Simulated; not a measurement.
According to the unnamed program at the LDA level (PAW), MgS in the rock salt structure (Fm-3m) relaxes to a = 5.129 Å. S has 6 nearest neighbours from 2.56 Å (octahedral); Mg has 6 nearest neighbours from 2.56 Å (octahedral). Against the elements it lies at -1.54 eV/atom, with no fitted shifts.

The Kohn–Sham gap is 2.65 eV (indirect). The valence maximum lies at Γ and the conduction minimum at X (3 equivalent valleys). The electron mass is 0.28, 0.28, 0.53 mₑ (principal values).

An equation-of-state fit gives a bulk modulus of 83.2 GPa. The relaxed-ion elastic constants in GPa are C11 = 164, C12 = 43.0, C44 = 57.0. The elastic constants imply a Debye temperature near 589 K. Perturbation theory gives ε∞ = 5.59. Letting the ions move raises it to ε0 = 14.3. Born charges are S -2.29, Mg +2.29 e. The phonon dispersion is stable (no imaginary branch). Without the LO–TO term the highest mode at Γ lies at 252 cm⁻¹.

Measured, for comparison: a (Å) 5.188 [static lattice; 0 K; as given in Tamar Goldzak, Xiao Wang, Hong-Zhou Ye et al., The Journal of Chemical Physics (2022), arXiv:2208.04865] against 5.129; B₀ (GPa) 81.0 [static lattice; 0 K; as given in Tamar Goldzak, Xiao Wang, Hong-Zhou Ye et al., The Journal of Chemical Physics (2022), arXiv:2208.04865] against 83.2; ω_TO (cm⁻¹) 240 [temperature not stated; as given in Artem Chmeruk, Maribel Núñez-Valdez, Applied Physics A (2023), arXiv:2212.11645] against 252. The calculation is for a static lattice.

The LDA relaxation kept the symmetry of its start. The references are the lowest solids computed at this level, not always the standard phases.

Potentials: the later of the program's two PAW sets.
